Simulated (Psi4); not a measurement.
# C2H3F (SMILES C=CF) at HSE06/def2-TZVP, part 2 of 2

Psi4 1.11. Earlier steps stand in the parts before.

## (3) The doublet cation: energy and forces at UHSE06/def2-TZVP

Input file job.json:

```json
{
 "schema_name": "qcschema_input",
 "schema_version": 1,
 "molecule": {
  "schema_name": "qcschema_molecule",
  "schema_version": 2,
  "symbols": ["C", "C", "F", "H", "H", "H"],
  "geometry": [-1.01327115, 0.14437508, -0.83677073, 0.9259658, -0.03080254, 0.71167086, 1.82585338, -2.25330943, 1.50327713, -1.9726851, -1.518017, -1.54315035, -1.66333693, 1.99196031, -1.41672768, 1.9768425, 1.54466213, 1.49420645],
  "molecular_charge": 1,
  "molecular_multiplicity": 2,
  "fix_symmetry": "c1",
  "fix_com": true,
  "fix_orientation": true
 },
 "driver": "gradient",
 "model": {
  "method": "hse06",
  "basis": "def2-TZVP"
 },
 "keywords": {
  "reference": "uks",
  "puream": true,
  "e_convergence": 1e-09,
  "d_convergence": 1e-08,
  "scf_type": "pk",
  "dft_radial_points": 99,
  "dft_spherical_points": 590,
  "maxiter": 100,
  "scf_properties": ["WIBERG_LOWDIN_INDICES", "MAYER_INDICES", "LOWDIN_CHARGES"]
 }
}
```

Run with:

```
$ psi4 --qcschema job.json -n 1 --memory 1600MB
```

stdout:

```text
Psi4 1.11 release

gradient() will perform analytic gradient computation.

   => Loading Basis Set <=

    Name: DEF2-TZVP
    Role: ORBITAL
    Keyword: BASIS

         ---------------------------------------------------------
                                   SCF
                              UKS Reference
                        1 Threads,   1525 MiB Core
         ---------------------------------------------------------

  ==> Geometry <==

    Molecular point group: c1
    Full point group: C1

    Geometry (in Bohr), charge = 1, multiplicity = 2:

       Center              X                  Y                   Z               Mass
    ------------   -----------------  -----------------  -----------------  -----------------
         C           -1.013271150000     0.144375080000    -0.836770730000    12.000000000000
         C            0.925965800000    -0.030802540000     0.711670860000    12.000000000000
         F            1.825853380000    -2.253309430000     1.503277130000    18.998403162730
         H           -1.972685100000    -1.518017000000    -1.543150350000     1.007825032230
         H           -1.663336930000     1.991960310000    -1.416727680000     1.007825032230
         H            1.976842500000     1.544662130000     1.494206450000     1.007825032230

  Running in c1 symmetry.

  Rotational constants: A =      2.09679  B =      0.25354  C =      0.22621 [cm^-1]
  Rotational constants: A =  62860.24830  B =   7601.06253  C =   6781.74218 [MHz]
  Nuclear repulsion =   67.793297876399720

  Charge       = 1
  Multiplicity = 2
  Electrons    = 23
  Nalpha       = 12
  Nbeta        = 11

  ==> Algorithm <==

  SCF Algorithm Type is PK.
  DIIS enabled.
  MOM disabled.
  Fractional occupation disabled.
  Guess Type is SAD.
  Energy threshold   = 1.00e-09
  Density threshold  = 1.00e-08
  Integral threshold = 1.00e-12

  ==> Primary Basis <==

  Basis Set: DEF2-TZVP
    Blend: DEF2-TZVP
    Number of shells: 45
    Number of basis functions: 111
    Number of Cartesian functions: 126
    Spherical Harmonics?: true
    Max angular momentum: 3

  ==> DFT Potential <==

   => LibXC <=

    Version 7.1.2

   => Composite Functional: HSE06 <=

    HSE06 Hyb-GGA Exchange-Correlation Functional

    Deriv               =              1
    GGA                 =           TRUE
    Meta                =          FALSE

    Exchange Hybrid     =           TRUE
    MP2 Hybrid          =          FALSE

   => Exchange Functionals <=

    1.0000   short-range part of the PBE (default w=0 gives PBEh) [omega = 0.1100]
    -0.2500   short-range part of the PBE (default w=0 gives PBEh) [omega = 0.1100]

   => Exact (HF) Exchange <=

    -0.2500            HF,LR [omega = 0.1100]
    0.2500               HF

   => Correlation Functionals <=

    1.0000   Perdew, Burke & Ernzerhof

   => LibXC Density Thresholds  <==

    XC_HYB_GGA_XC_HSE06:  1.00E-15

   => Molecular Quadrature <=

    Radial Scheme          =       TREUTLER
    Pruning Scheme         =           NONE
    Nuclear Scheme         =       TREUTLER

    Blocking Scheme        =         OCTREE
    BS radius alpha        =              1
    Pruning alpha          =              1
    Radial Points          =             99
    Spherical Points       =            590
    Total Points           =         335940
    Total Blocks           =           2440
    Max Points             =            256
    Max Functions          =            110
    Weights Tolerance      =       1.00E-15

  ==> Integral Setup <==

  Using in-core PK algorithm.
   Calculation information:
      Number of atoms:                   6
      Number of AO shells:              45
      Number of primitives:             78
      Number of atomic orbitals:       126
      Number of basis functions:       111

      Integral cutoff                 1.00e-12
      Number of threads:                 1

  Performing in-core PK
  Using 57967308 doubles for integral storage.
  We computed 513026 shell quartets total.
  Whereas there are 536130 unique shell quartets.

  Computing range-separated integrals for PK
  We computed 513026 wK shell quartets total.
  Whereas there are 536130 wK unique shell quartets.

  ==> DiskJK: Disk-Based J/K Matrices <==

    J tasked:                  Yes
    K tasked:                  Yes
    wK tasked:                 Yes
    Omega:               1.100E-01
    Memory [MiB]:             1029
    Schwarz Cutoff:          1E-12

  Cached 11.1% of DFT collocation blocks in 0.101 [GiB].

  Minimum eigenvalue in the overlap matrix is 1.8363302116E-04.
  Reciprocal condition number of the overlap matrix is 2.6776871184E-05.
    Using symmetric orthogonalization.

  ==> Pre-Iterations <==

  SCF Guess: Superposition of Atomic Densities via on-the-fly atomic UHF (no occupation information).

   -------------------------
    Irrep   Nso     Nmo
   -------------------------
     A        111     111
   -------------------------
    Total     111     111
   -------------------------

  ==> Iterations <==

                        Total Energy        Delta E     RMS |[F,P]|

   @UKS iter SAD:  -177.21898979174335   -1.77219e+02   0.00000e+00
   @UKS iter   1:  -177.23373571829200   -1.47459e-02   4.22445e-03 ADIIS/DIIS
   @UKS iter   2:  -177.17609998341055    5.76357e-02   5.56356e-03 ADIIS/DIIS
   @UKS iter   3:  -177.33466889545684   -1.58569e-01   1.29934e-03 ADIIS/DIIS
   @UKS iter   4:  -177.33994549846918   -5.27660e-03   4.96665e-04 ADIIS/DIIS
   @UKS iter   5:  -177.34090267222646   -9.57174e-04   1.04178e-04 ADIIS/DIIS
   @UKS iter   6:  -177.34098198609777   -7.93139e-05   4.42691e-05 DIIS
   @UKS iter   7:  -177.34099667764235   -1.46915e-05   1.65729e-05 DIIS
   @UKS iter   8:  -177.34099899229221   -2.31465e-06   3.48410e-06 DIIS
   @UKS iter   9:  -177.34099910926531   -1.16973e-07   7.29821e-07 DIIS
   @UKS iter  10:  -177.34099911498654   -5.72123e-09   1.92491e-07 DIIS
   @UKS iter  11:  -177.34099911541725   -4.30703e-10   8.03386e-08 DIIS
   @UKS iter  12:  -177.34099911546710   -4.98517e-11   1.06583e-08 DIIS
   @UKS iter  13:  -177.34099911546721   -1.13687e-13   2.83231e-09 DIIS
  Energy and wave function converged.
[... 8 lines left out ...]
   @Spin Contamination Metric:   2.951203824E-03
   @S^2 Expected:                7.500000000E-01
   @S^2 Observed:                7.529512038E-01
   @S   Expected:                5.000000000E-01
   @S   Observed:                5.000000000E-01
[... 35 lines left out ...]
    Final Occupation by Irrep:
[... 6 lines left out ...]
  @UKS Final Energy:  -177.34099911546721
[... 3 lines left out ...]
    Nuclear Repulsion Energy =             67.7932978763997198
    One-Electron Energy =                -370.1795746812812240
    Two-Electron Energy =                 142.0167328335255661
    DFT Exchange-Correlation Energy =     -16.9714551441112746
    Empirical Dispersion Energy =           0.0000000000000000
    VV10 Nonlocal Energy =                  0.0000000000000000
    Total Energy =                       -177.3409991154672127
[... 23 lines left out ...]
 Dipole X            :        -14.3679369           14.2496688           -0.1182681
 Dipole Y            :         17.9186558          -17.5797442            0.3389116
 Dipole Z            :        -11.4446695           11.3132234           -0.1314461
[... 70 lines left out ...]
                 6

    1    -0.00481014875611
    2     0.46597358729548
    3     0.00175619090835
    4     0.00428111572402
    5     0.00102253050515
    6     0.00000000000000

  Atomic Valences:

 #  #
 Irrep: 1
      1:    3.339844876742644
      2:    3.749418009687843
      3:    1.388704817672135
      4:    0.938683510781409
      5:    0.937429691122428
      6:    0.932794331296205

  Wiberg Bond Indices using Orthogonal Lowdin Orbitals:

  Total Bond Index:
  Irrep: 1 Size: 6 x 6

                 1                   2                   3                   4                   5

    1     0.00000000000000     1.86750688262433     0.21237963511921     0.85957536629952     0.85305923988809
    2     1.86750688262433     0.00000000000000     1.93187186076729     0.12126661452591     0.12944725253369
    3     0.21237963511921     1.93187186076729     0.00000000000000     0.00780384099272     0.01028592310218
    4     0.85957536629952     0.12126661452591     0.00780384099272     0.00000000000000     0.02837401885255
    5     0.85305923988809     0.12944725253369     0.01028592310218     0.02837401885255     0.00000000000000
    6     0.10734292323623     0.85235367858572     0.04842688695420     0.00860229713174     0.00349055931030

                 6

    1     0.10734292323623
    2     0.85235367858572
    3     0.04842688695420
    4     0.00860229713174
    5     0.00349055931030
    6     0.00000000000000

  Alpha Contribution:
  Irrep: 1 Size: 6 x 6

                 1                   2                   3                   4                   5

    1     0.00000000000000     1.15870899549912     0.09961928703962     0.43142509870597     0.42809579428275
    2     1.15870899549912     0.00000000000000     0.89469634450966     0.06369316218867     0.06784294521069
    3     0.09961928703962     0.89469634450966     0.00000000000000     0.00408144416199     0.00562207900031
    4     0.43142509870597     0.06369316218867     0.00408144416199     0.00000000000000     0.01410368877524
    5     0.42809579428275     0.06784294521069     0.00562207900031     0.01410368877524     0.00000000000000
    6     0.05652451436504     0.42677211881526     0.02308001604441     0.00441321635491     0.00176467018361

                 6

    1     0.05652451436504
    2     0.42677211881526
    3     0.02308001604441
    4     0.00441321635491
    5     0.00176467018361
    6     0.00000000000000

  Beta Contribution:
  Irrep: 1 Size: 6 x 6

                 1                   2                   3                   4                   5

    1     0.00000000000000     0.70879788712522     0.11276034807959     0.42815026759356     0.42496344560534
    2     0.70879788712522     0.00000000000000     1.03717551625764     0.05757345233725     0.06160430732300
    3     0.11276034807959     1.03717551625764     0.00000000000000     0.00372239683073     0.00466384410187
    4     0.42815026759356     0.05757345233725     0.00372239683073     0.00000000000000     0.01427033007731
    5     0.42496344560534     0.06160430732300     0.00466384410187     0.01427033007731     0.00000000000000
    6     0.05081840887119     0.42558155977046     0.02534687090979     0.00418908077682     0.00172588912669

                 6

    1     0.05081840887119
    2     0.42558155977046
    3     0.02534687090979
    4     0.00418908077682
    5     0.00172588912669
    6     0.00000000000000

  Atomic Valences:

 #  #
 Irrep: 1
      1:    3.899864047167382
      2:    4.902446289036948
      3:    2.210768146935602
      4:    1.025622137802443
      5:    1.024656993686816
      6:    1.020216345218181

	total time  =         56 seconds =       0.93 minutes

         ------------------------------------------------------------
                                   SCF GRAD
         ------------------------------------------------------------

  ==> Geometry <==

    Molecular point group: c1
    Full point group: C1

    Geometry (in Bohr), charge = 1, multiplicity = 2:

       Center              X                  Y                   Z               Mass
    ------------   -----------------  -----------------  -----------------  -----------------
         C           -1.013271150000     0.144375080000    -0.836770730000    12.000000000000
         C            0.925965800000    -0.030802540000     0.711670860000    12.000000000000
         F            1.825853380000    -2.253309430000     1.503277130000    18.998403162730
         H           -1.972685100000    -1.518017000000    -1.543150350000     1.007825032230
         H           -1.663336930000     1.991960310000    -1.416727680000     1.007825032230
         H            1.976842500000     1.544662130000     1.494206450000     1.007825032230

  Nuclear repulsion =   67.793297876399720

  ==> Basis Set <==

  Basis Set: DEF2-TZVP
    Blend: DEF2-TZVP
    Number of shells: 45
    Number of basis functions: 111
    Number of Cartesian functions: 126
    Spherical Harmonics?: true
    Max angular momentum: 3

  ==> DirectJKGrad: Integral-Direct SCF Gradients <==

    Gradient:                    1
    J tasked:                  Yes
    K tasked:                  Yes
    wK tasked:                 Yes
    Omega:               1.100E-01
    Integrals threads:           1
    Schwarz Cutoff:          1E-12

  ==> DFT Potential <==

   => LibXC <=

    Version 7.1.2

   => Composite Functional: HSE06 <=

    HSE06 Hyb-GGA Exchange-Correlation Functional

    Deriv               =              1
    GGA                 =           TRUE
    Meta                =          FALSE

    Exchange Hybrid     =           TRUE
    MP2 Hybrid          =          FALSE

   => Exchange Functionals <=

    1.0000   short-range part of the PBE (default w=0 gives PBEh) [omega = 0.1100]
    -0.2500   short-range part of the PBE (default w=0 gives PBEh) [omega = 0.1100]

   => Exact (HF) Exchange <=

    -0.2500            HF,LR [omega = 0.1100]
    0.2500               HF

   => Correlation Functionals <=

    1.0000   Perdew, Burke & Ernzerhof

   => LibXC Density Thresholds  <==

    XC_HYB_GGA_XC_HSE06:  1.00E-15

   => Molecular Quadrature <=

    Radial Scheme          =       TREUTLER
    Pruning Scheme         =           NONE
    Nuclear Scheme         =       TREUTLER

    Blocking Scheme        =         OCTREE
    BS radius alpha        =              1
    Pruning alpha          =              1
    Radial Points          =             99
    Spherical Points       =            590
    Total Points           =         335940
    Total Blocks           =           2440
    Max Points             =            256
    Max Functions          =            110
    Weights Tolerance      =       1.00E-15

  -Total Gradient:
     Atom            X                  Y                   Z
    ------   -----------------  -----------------  -----------------
       1        0.064643841962     0.003364487887     0.051304527732
       2       -0.093251444882     0.047998816501    -0.075829961439
       3        0.026880326576    -0.048716482193     0.023049510067
       4        0.002337858431     0.003145794653     0.001754251775
       5        0.001555087940    -0.003686809460     0.001364728959
       6       -0.002162909937    -0.002118655922    -0.001640442864

	total time  =         17 seconds =       0.28 minutes

    Psi4 run time: 0:01:13.24
```

The result, in JSON:

```text
{
 "driver": "gradient",
 "model": {
  "method": "hse06",
  "basis": "def2-TZVP"
 },
 "success": true,
 "return_result": [0.06464384196157567, 0.003364487887335445, 0.051304527732012474, -0.09325144488209995, 0.047998816501216485, -0.07582996143886273, 0.026880326576465663, -0.04871648219342775, 0.023049510067488704, 0.0023378584307480466, 0.0031457946529113434, 0.001754251774980689, 0.0015550879401586698, -0.0036868094599725454, 0.0013647289587486178, -0.0021629099365529925, -0.002118655921953122, -0.0016404428639956586],
 "properties": {
  "calcinfo_nbasis": 111,
  "calcinfo_nmo": 111,
  "calcinfo_nalpha": 12,
  "calcinfo_nbeta": 11,
  "calcinfo_natom": 6,
  "nuclear_repulsion_energy": 67.79329787639972,
  "return_energy": -177.3409991154672,
  "return_gradient": [0.06464384196157567, 0.003364487887335445, 0.051304527732012474, -0.09325144488209995, 0.047998816501216485, -0.07582996143886273, 0.026880326576465663, -0.04871648219342775, 0.023049510067488704, 0.0023378584307480466, 0.0031457946529113434, 0.001754251774980689, 0.0015550879401586698, -0.0036868094599725454, 0.0013647289587486178, -0.0021629099365529925, -0.002118655921953122, -0.0016404428639956586],
  "scf_one_electron_energy": -370.1795746812812,
  "scf_two_electron_energy": 142.01673283352557,
  "scf_xc_energy": -16.971455144111275,
  "scf_dipole_moment": [-0.11826809569751262, 0.33891160171966206, -0.13144608386120993],
  "scf_total_energy": -177.3409991154672,
  "scf_total_gradient": [0.06464384196157567, 0.003364487887335445, 0.051304527732012474, -0.09325144488209995, 0.047998816501216485, -0.07582996143886273, 0.026880326576465663, -0.04871648219342775, 0.023049510067488704, 0.0023378584307480466, 0.0031457946529113434, 0.001754251774980689, 0.0015550879401586698, -0.0036868094599725454, 0.0013647289587486178, -0.0021629099365529925, -0.002118655921953122, -0.0016404428639956586],
  "scf_iterations": 13
 }
}
```

Wall time 74 s (1 thread of Intel Xeon Platinum 8375C at 2.90GHz (Ice Lake), shared host); peak memory 0.77 GiB.

## (4) Results

The summary covers parts 1 to 2.

At HSE06/def2-TZVP:

| quantity | value |
| --- | --- |
| singlet C2H3F: total energy | -177.72214 Eh |
| singlet C2H3F: dipole moment | 1.34 D |
| singlet C2H3F: HOMO energy | -7.35 eV |
| singlet C2H3F: LUMO energy | -0.13 eV |
| singlet C2H3F: HOMO–LUMO gap | 7.22 eV |
| doublet cation: total energy | -177.34100 Eh |
| doublet cation: HOMO energy (highest over α and β) | -16.87 eV |
| doublet cation: LUMO energy (lowest over α and β) | -13.38 eV |
| doublet cation: ⟨S²⟩ | 0.753 |
| doublet cation: largest force on an atom | 6.655 eV/Å |
| vertical ionisation energy (to the doublet cation) | 10.371 eV |

**Reading.** Removing an electron at fixed nuclei costs 10.37 eV (239 kcal/mol). −ε(HOMO) before ionisation, 7.35 eV, is 3.03 eV below this ionisation energy. At HSE06/def2-TZVP: Experiment gives 1.43 D for the dipole moment (NIST CCCBDB), so the computed value is 0.09 D (6 %) too low.
